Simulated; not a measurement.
We consider rock-salt BaO, described by r²SCAN (PAW).

Numerical settings: plane-wave cutoff 560 eV, 10×10×10 k mesh, Fermi–Dirac smearing 0.01 eV, scalar-relativistic PAW data made under PBE.

Energies at three volumes about the minimum:

```tsv
V (Å³/atom)	E − E_lowest (meV/atom)
20.873	2.09
21.299	0.00
21.725	1.94
```

Question: Fit a parabola by hand: where is the minimum, what lattice constant follows, and what is the bulk modulus?

Answer: Slopes: (0.00 − 2.09)/(21.299 − 20.873) = -4.906 and (1.94 − 0.00)/(21.725 − 21.299) = 4.554 meV/Å³. Curvature E″ = 2 × (4.554 − (-4.906))/(21.725 − 20.873) = 22.207 meV/Å⁶. From the middle of the first interval, the slope vanishes at V0 = 21.0860 − (-4.906)/22.207 = 21.307 Å³/atom. B = V0 E″ = 21.307 × 22.207 meV/Å³ × 0.1602 GPa per meV/Å³ = 75.8 GPa. With 8 atoms in the cube, a = (8 × 21.307)^(1/3) = 5.545 Å. The full Birch–Murnaghan fit to all volumes gives V0 = 21.300 Å³/atom and B0 = 75.8 GPa.

Measured, for comparison: bulk modulus 74.1 GPa, lattice constant a 5.54 Å (300 K, no zero-point or thermal correction; as tabulated in Santana et al. (2016), arXiv:1608.06321). Computed less measured: bulk modulus +2.3 %. A static lattice is as a rule a little smaller and stiffer than an uncorrected measurement, which can account for part of this in the bulk modulus.
